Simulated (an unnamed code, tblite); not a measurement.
Band gap of chalcopyrite AgGaS₂: levels of theory against measurement

Reference value: 2.73 eV (measured, temperature not stated, not corrected to a static lattice, direct or pseudo-direct at Γ; as tabulated in Ghosh et al. (2024), arXiv:2401.16805).

| level (code) | value (eV) | cell (Å³/atom) | difference (eV) |
|---|---|---|---|
| GFN1-xTB (tblite) | 0.94 | 21.76 | -1.79 |
| LDA+SOC (unnamed code) | 0.78 (direct) | 21.35 | -1.95 |
| BLYP (unnamed code) | 0.97 | 21.35 | -1.76 |
| PBE+SOC (unnamed code) | 0.99 (direct) | 21.35 | -1.74 |
| PBEsol+SOC (unnamed code) | 0.88 (direct) | 21.35 | -1.85 |
| RPBE (unnamed code) | 1.14 | 21.35 | -1.59 |
| r²SCAN+SOC (unnamed code) | 1.47 (direct) | 21.35 | -1.26 |
| B3LYP (VWN-RPA form) (unnamed code) | 2.39 | 21.35 | -0.34 |
| PBE0 (unnamed code) | 2.80 | 21.35 | +0.07 |

Leaving aside GFN1-xTB, which can be fitted to such values or carry a doubt: Nearest, and too close to rank with a margin of 0.19 eV (twice that across the reference) picked here for doubts on the reference and the settings, and for temperature and zero-point motion: PBE0 (+0.07 eV), B3LYP (VWN-RPA form) (-0.34 eV). Farthest off: LDA+SOC (-1.95 eV). Within 1 eV: B3LYP (VWN-RPA form), PBE0.

Semilocal Kohn–Sham gaps run low as a rule, and all computed values are for a static lattice, while measured ones hold electron–phonon shifts unless said otherwise. Spin–orbit coupling is included only where a level's name says +SOC; with heavier elements it mostly lowers gaps and can invert bands.  GFN1-xTB: the gap is read on the k mesh or supercell of the run alone and can be too large. GFN1-xTB: the method was fitted mainly to molecules. Values are at the measured cell (atoms relaxed with PBEsol); GFN1-xTB at the level's own relaxed cell. Cutoffs and k meshes differ between the levels. The unnamed code's density-functional and Hartree–Fock values are scalar-relativistic unless marked +SOC, with PAW data made under PBE.

Differences are worked out from the printed values.

The unnamed code is a first-principles code.
